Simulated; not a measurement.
**BSiHO (quintet): correlated methods under varied settings**

What do other methods and options give for BSiHO (quintet) at this geometry, and how long do they take?

Program: an electronic-structure code, Gaussian basis. Level of theory: the settings change from run to run. These are calculated values, not measurements.

26 further runs of the same task are left out: 10 that didn't finish, 16 set aside as unsound or not needed.

### Step 1. The geometry

The geometry is a PBE0/def2-TZVP stationary point (not a proven minimum) of the parent state, kept for this charge and spin.

4 atoms, charge 0, spin multiplicity 5.

Atoms are counted from 1 here; the program's logs count them from 0.

Bond lengths: B1–Si2 1.959 Å, Si2–O3 1.524 Å, Si2–H4 1.489 Å. Angles: B1–Si2–O3 122.2°, B1–Si2–H4 110.8°, O3–Si2–H4 127.0°.

### Step 2. HF/cc-pVDZ

Contents of in.yaml:

```yaml
crystal:
  periodic: [false, false, false]
  atoms:
    - {symbol: B, position_ang: [0.000000, -0.531705, 1.776279]}
    - {symbol: Si, position_ang: [0.000000, 0.368430, 0.036582]}
    - {symbol: O, position_ang: [0.000000, -0.403858, -1.277481]}
    - {symbol: H, position_ang: [0.000000, 1.847527, 0.206498]}
basis:
  gaussian: {orbitals: cc-pVDZ}
magnetization: {spin_polarized: false, initial_magnetization: 4}
hamiltonian: {xc: hf}
output: {orbitals: {seedname: orbitals}}
```

Started as:

```console
dft run in.yaml --threads 1 --pin off --events-out ev --progress --plain --max-ram 2393MiB
```

The log of the run:

```text
Functional definition: HF
  name "HF"
  cite "Fock, Z. Phys. 61, 126 (1930) doi:10.1007/BF01340294"
  parent pbe
  exchange = exact_x
  correlation = 0
488 factors; integrals over basis functions are off by at most 1.0e-3 eV
mean field evaluation 1: about -10575.4637 eV, gradient 2.9e1 eV
mean field evaluation 2: about -10575.5316 eV, gradient 2.9e1 eV
mean field evaluation 4: about -10580.2755 eV, gradient 6.3e0 eV
mean field evaluation 8: about -10581.0904 eV, gradient 1.2e0 eV
mean field evaluation 16: about -10581.1566 eV, gradient 4.3e-3 eV
mean field evaluation 32: about -10580.9511 eV, gradient 6.0e-1 eV
mean field evaluation 64: about -10577.2306 eV, gradient 3.9e0 eV
mean field evaluation 96: about -10579.1860 eV, gradient 1.7e1 eV
mean field evaluation 128: about -10575.4742 eV, gradient 2.9e1 eV
mean field -10581.15656815 eV, -388.8503317140 hartree, gradient 7.2e-6 eV, S^2 6.000000; 4 other end points of the search recorded, 0 dependent functions left out
reference -10581.15656815 eV, -388.8503317140 hartree; 16, 12 occupied and 35, 39 virtual orbitals, 488 factors
Total energy: -10581.15656815 eV, -388.8503317140 hartree
```

It took 1.1 s on 1 thread of Arm Neoverse V1, shared host.

### Step 3. NEVPT2(8,7)/6-31G

Changes to in.yaml since step 2:

```diff
@@ -8,5 +8,5 @@
 basis:
-  gaussian: {orbitals: cc-pVDZ}
+  gaussian: {orbitals: 6-31G}
 magnetization: {spin_polarized: false, initial_magnetization: 4}
-hamiltonian: {xc: hf}
-output: {orbitals: {seedname: orbitals}}
+correlation: {method: sc_nevpt2, electrons: valence, active_space: {window: {electrons: 8, orbitals: 7}, states: [{multiplicity: 5, weights: [1, 1]}, {multiplicity: 7, weights: [1]}]}}
+accuracy: high
```

The command is unchanged.

The log of the run:

```text
Functional definition: HF
  name "HF"
  cite "Fock, Z. Phys. 61, 126 (1930) doi:10.1007/BF01340294"
  parent pbe
  exchange = exact_x
  correlation = 0
734 factors; integrals over basis functions are off by at most 3.4e-9 eV
mean field evaluation 1: about -10571.6545 eV, gradient 3.1e1 eV
mean field evaluation 2: about -10571.6633 eV, gradient 3.1e1 eV
mean field evaluation 4: about -10577.2250 eV, gradient 6.7e0 eV
mean field evaluation 8: about -10578.1257 eV, gradient 5.0e-1 eV
mean field evaluation 16: about -10578.1495 eV, gradient 1.5e-8 eV
mean field evaluation 32: about -10576.1644 eV, gradient 3.7e0 eV
mean field evaluation 64: about -10578.1404 eV, gradient 1.4e0 eV
mean field evaluation 96: about -10578.1495 eV, gradient 1.3e-2 eV
mean field -10578.14949634 eV, -388.7398238633 hartree, gradient 7.0e-8 eV, S^2 6.000000; 9 other end points of the search recorded, 0 dependent functions left out
reference -10578.14949634 eV, -388.7398238633 hartree; 16, 12 occupied and 17, 21 virtual orbitals, 734 factors
state -10578.37105354 eV, -388.7479659403 hartree
state -10577.74361586 eV, -388.7249080306 hartree
state -10578.37105354 eV, -388.7479659403 hartree; corrected -10582.54423855 eV, -388.9013276605 hartree
state -10577.74361586 eV, -388.7249080306 hartree; corrected -10581.57132226 eV, -388.8655736465 hartree
state -10571.99590833 eV, -388.5136836750 hartree
state -10571.99590833 eV, -388.5136836750 hartree; corrected -10575.56051285 eV, -388.6446804748 hartree
state -10578.28819408 eV, -388.7449209114 hartree
state -10577.77345455 eV, -388.7260045824 hartree
state -10578.28819408 eV, -388.7449209114 hartree; corrected -10582.31828606 eV, -388.8930240596 hartree
state -10577.77345455 eV, -388.7260045824 hartree; corrected -10581.54973421 eV, -388.8647803003 hartree
state -10570.14816845 eV, -388.4457804867 hartree
state -10570.14816845 eV, -388.4457804867 hartree; corrected -10574.25488533 eV, -388.5966995486 hartree
state -10578.37105354 eV, -388.7479659403 hartree; corrected -10582.54423855 eV, -388.9013276605 hartree
state -10577.74361586 eV, -388.7249080306 hartree; corrected -10581.57132226 eV, -388.8655736465 hartree
state -10571.99590833 eV, -388.5136836750 hartree; corrected -10575.56051285 eV, -388.6446804748 hartree
Total energy: -10579.89202455 eV, -388.8038605939 hartree
```

Run time: 3 s. Hardware: 1 thread of Arm Neoverse V1, shared host.

From the report: 72 determinants; active occupations (of the averaged states) 1.83, 1.50, 1.33, 1.00, 1.00, 0.99, 0.36.

### Step 4. CCSD(T)/cc-pVDZ

Contents of in.yaml:

```yaml
crystal:
  periodic: [false, false, false]
  atoms:
    - {symbol: B, position_ang: [0.000000, -0.531705, 1.776279]}
    - {symbol: Si, position_ang: [0.000000, 0.368430, 0.036582]}
    - {symbol: O, position_ang: [0.000000, -0.403858, -1.277481]}
    - {symbol: H, position_ang: [0.000000, 1.847527, 0.206498]}
basis:
  gaussian: {orbitals: cc-pVDZ}
magnetization: {spin_polarized: true, initial_magnetization: 4}
hamiltonian: {xc: {name: PBE}}
correlation: {method: ccsd_t, electrons: outside_noble_gas}
output: {forces: true}
```

Same command.

The log of the run:

```text
Functional definition: PBE
  name "PBE"
  cite "Perdew, Burke & Ernzerhof, Phys. Rev. Lett. 77, 3865 (1996) doi:10.1103/PhysRevLett.77.3865"
  parent pbe
  parameter kappa = 0.804
  parameter beta = 0.06672455060314922
  exchange = pbe_x(kappa = kappa, mu = beta*pi^2/3)
  correlation = pbe_c(beta = beta)
488 factors; integrals over basis functions are off by at most 1.0e-3 eV
mean field evaluation 1: about -10598.6227 eV, gradient 3.0e1 eV
mean field evaluation 2: about -10598.6182 eV, gradient 3.0e1 eV
mean field evaluation 4: about -10598.0317 eV, gradient 2.3e1 eV
mean field evaluation 8: about -10602.3415 eV, gradient 2.0e-1 eV
mean field evaluation 16: about -10602.3413 eV, gradient 8.2e-4 eV
mean field evaluation 32: about -10601.2498 eV, gradient 1.2e0 eV
mean field evaluation 64: about -10587.6748 eV, gradient 2.6e1 eV
mean field evaluation 96: about -10602.3314 eV, gradient 5.2e-1 eV
mean field -10602.34129423 eV, -389.6288560378 hartree, gradient 6.6e-6 eV, S^2 6.004582; 7 other end points of the search recorded, 0 dependent functions left out
7 core orbitals not correlated: weight in the atoms' cores, before any rotation towards them, 1.000 or more for the frozen orbitals, at most 0.000 for the correlated occupied ones
reference -10579.72628110 eV, -388.7977696343 hartree; 9, 5 occupied and 35, 39 virtual orbitals, 488 factors
second order -8.80794074 eV of doubles, -0.69113818 eV of singles
cycle   1  -8.91031958 eV  change    4.2e-1 eV  update   1.1e-1
cycle   2  -9.31592028 eV  change   -4.1e-1 eV  update   5.5e-2
cycle   3  -9.42928176 eV  change   -1.1e-1 eV  update   1.8e-2
cycle   4  -9.44692228 eV  change   -1.8e-2 eV  update   1.1e-2
cycle   5  -9.45989831 eV  change   -1.3e-2 eV  update   7.9e-3
cycle   6  -9.46267201 eV  change   -2.8e-3 eV  update   3.9e-3
cycle   7  -9.46567975 eV  change   -3.0e-3 eV  update   1.9e-3
cycle   8  -9.46715971 eV  change   -1.5e-3 eV  update   7.0e-4
cycle   9  -9.46727111 eV  change   -1.1e-4 eV  update   3.0e-4
cycle  10  -9.46732581 eV  change   -5.5e-5 eV  update   1.7e-4
cycle  11  -9.46746252 eV  change   -1.4e-4 eV  update   1.2e-4
cycle  12  -9.46735790 eV  change    1.0e-4 eV  update   8.1e-5
cycle  13  -9.46746346 eV  change   -1.1e-4 eV  update   5.3e-5
cycle  14  -9.46743170 eV  change    3.2e-5 eV  update   2.8e-5
cycle  15  -9.46743489 eV  change   -3.2e-6 eV  update   1.1e-5
cycle  16  -9.46743698 eV  change   -2.1e-6 eV  update   5.8e-6
cycle  17  -9.46743182 eV  change    5.2e-6 eV  update   2.8e-6
cycle  18  -9.46743154 eV  change    2.9e-7 eV  update   1.2e-6
cycle  19  -9.46743149 eV  change    4.5e-8 eV  update   6.1e-7
perturbative correction -0.36851970 eV, -0.0135428493 hartree
WARN: these amplitudes may be one of several solutions (largest doubles amplitude 0.06, level shift 0.60 eV)
the calculation of the forces begins
Total energy: -10589.56223229 eV, -389.1592341737 hartree
Atom 0 at     0.000000    -0.531705     1.776279 Å, force    -0.000000     0.374643    -0.982267 eV/Å
Atom 1 at     0.000000     0.368430     0.036582 Å, force     0.000000     1.977523     7.771835 eV/Å
Atom 2 at     0.000000    -0.403858    -1.277481 Å, force    -0.000000    -2.644248    -5.922737 eV/Å
Atom 3 at     0.000000     1.847527     0.206498 Å, force    -0.000000     0.292082    -0.866831 eV/Å
Dipole moment:    -0.000000     0.455906    -0.287095 e Å
```

It took 14 s on 1 thread of Arm Neoverse V1, shared host.

From the report: ⟨S²⟩ of the determinant 6.005 (pure quintet: 6.00); correlation -9.8360 eV; T1 0.037; largest double amplitude 0.06. The orbitals are Kohn-Sham ones, so correlation energy and T1 don't compare with those on Hartree-Fock orbitals. The report flags that the cluster equations may have other roots.

### Step 5. MRCISD+Q(6,5)/STO-3G

Contents of in.yaml:

```yaml
crystal:
  periodic: [false, false, false]
  atoms:
    - {symbol: B, position_ang: [0.000000, -0.531705, 1.776279]}
    - {symbol: Si, position_ang: [0.000000, 0.368430, 0.036582]}
    - {symbol: O, position_ang: [0.000000, -0.403858, -1.277481]}
    - {symbol: H, position_ang: [0.000000, 1.847527, 0.206498]}
basis:
  gaussian: {orbitals: STO-3G}
magnetization: {spin_polarized: false, initial_magnetization: 4}
correlation: {method: fic_mrcisd_q, electrons: outside_noble_gas, active_space: {window: {electrons: 6, orbitals: 5}}}
```

Launched as before.

The log of the run:

```text
Functional definition: HF
  name "HF"
  cite "Fock, Z. Phys. 61, 126 (1930) doi:10.1007/BF01340294"
  parent pbe
  exchange = exact_x
  correlation = 0
243 factors; integrals over basis functions are off by at most 6.0e-5 eV
mean field evaluation 1: about -10448.4940 eV, gradient 1.7e1 eV
mean field evaluation 2: about -10448.5279 eV, gradient 1.7e1 eV
mean field evaluation 4: about -10452.3245 eV, gradient 2.6e0 eV
mean field evaluation 8: about -10452.5027 eV, gradient 1.6e-1 eV
mean field evaluation 16: about -10451.7503 eV, gradient 2.6e0 eV
mean field evaluation 32: about -10452.1281 eV, gradient 1.7e0 eV
mean field evaluation 64: about -10452.4607 eV, gradient 5.4e-1 eV
mean field -10452.50343991 eV, -384.1224164552 hartree, gradient 1.6e-6 eV, S^2 6.000000; 7 other end points of the search recorded, 0 dependent functions left out
reference -10452.50343991 eV, -384.1224164552 hartree; 16, 12 occupied and 4, 8 virtual orbitals, 243 factors
state -10452.50343991 eV, -384.1224164552 hartree
contracted CI cycle   1: correlation 0.00000000 eV, 0.0000000000 hartree, residual 9.32e0 eV
contracted CI cycle   2: correlation -2.16646212 eV, -0.0796160143 hartree, residual 2.47e0 eV
contracted CI cycle   3: correlation -2.35865653 eV, -0.0866790288 hartree, residual 9.45e-1 eV
contracted CI cycle   4: correlation -2.39324852 eV, -0.0879502609 hartree, residual 4.45e-1 eV
contracted CI cycle   5: correlation -2.40114261 eV, -0.0882403634 hartree, residual 2.29e-1 eV
contracted CI cycle   6: correlation -2.40264837 eV, -0.0882956990 hartree, residual 1.00e-1 eV
contracted CI cycle   7: correlation -2.40297516 eV, -0.0883077083 hartree, residual 4.23e-2 eV
contracted CI cycle   8: correlation -2.40304156 eV, -0.0883101486 hartree, residual 2.13e-2 eV
contracted CI cycle   9: correlation -2.40305647 eV, -0.0883106965 hartree, residual 1.09e-2 eV
contracted CI cycle  10: correlation -2.40306037 eV, -0.0883108399 hartree, residual 4.77e-3 eV
contracted CI cycle  11: correlation -2.40306111 eV, -0.0883108668 hartree, residual 2.12e-3 eV
contracted CI cycle  12: correlation -2.40306125 eV, -0.0883108720 hartree, residual 9.23e-4 eV
state -10452.50343991 eV, -384.1224164552 hartree; corrected -10455.13152232 eV, -384.2189967027 hartree
WARN: 1 active orbitals are nearly empty or full. The corrections depend on them more than the energy does, and are more stable in an active space without them
Total energy: -10455.13152232 eV, -384.2189967027 hartree
```

Wall time 0.84 s (1 thread of Arm Neoverse V1, shared host).

From the report: 4 determinants; active occupations 2.00, 1.00, 1.00, 1.00, 1.00. The report marks this result as in doubt.

(Part 1 of 2 ends here.)
